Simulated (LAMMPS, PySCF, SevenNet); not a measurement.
**Ladder of methods for the cohesive energy of cubic BN**

Reference value: 6.76 eV/atom (measured, static lattice: zero-point vibration energy added; as tabulated in Mejia-Rodriguez and Trickey (2018), arXiv:1807.09216).

```json
[
 {"level (code)": "ExTeP BN.extep (LAMMPS)", "value (eV/atom)": "6.74", "cell (Å³/atom)": "5.63"},
 {"level (code)": "SevenNet-l3i5", "value (eV/atom)": "6.78", "cell (Å³/atom)": "5.92"},
 {"level (code)": "PBE (PySCF)", "value (eV/atom)": "?", "cell (Å³/atom)": "5.96"},
 {"level (code)": "Hartree–Fock (PySCF)", "value (eV/atom)": "4.82 ± 0.09", "cell (Å³/atom)": "5.81"},
 {"level (code)": "MP2 (PySCF)", "value (eV/atom)": "7.29 ± 0.1", "cell (Å³/atom)": "5.81"}
]
```

### Question
Complete the blanks.

### Answer

- PBE (PySCF), value (eV/atom): 6.92 ± 0.05

Errors against the reference: ExTeP BN.extep -0.02 eV/atom, SevenNet-l3i5 +0.02 eV/atom, PBE +0.16 eV/atom, Hartree–Fock -1.94 eV/atom, MP2 +0.53 eV/atom.

Leaving aside SevenNet-l3i5 (doubt noted below): Closest of the ranked levels: ExTeP BN.extep (-0.02 eV/atom). Among them Hartree–Fock (-1.94 eV/atom) misses by most. Within 0.3 eV/atom: ExTeP BN.extep, PBE.

A ± on a computed value is a rough bar: the spread of its extrapolation, a floor set from checks against published values, or a statistical error. SevenNet-l3i5: free atoms can lie outside what these potentials were trained on. Each level is taken at its own relaxed cell.

Empirical potentials (ExTeP BN.extep) are fitted to chosen data: where that held the value shown, agreement is built in, and what lay outside the fit can be far off. Machine-learned potentials (SevenNet-l3i5) are trained on DFT data: a solid inside that data is no test of them.

Differences are worked out from the printed values.
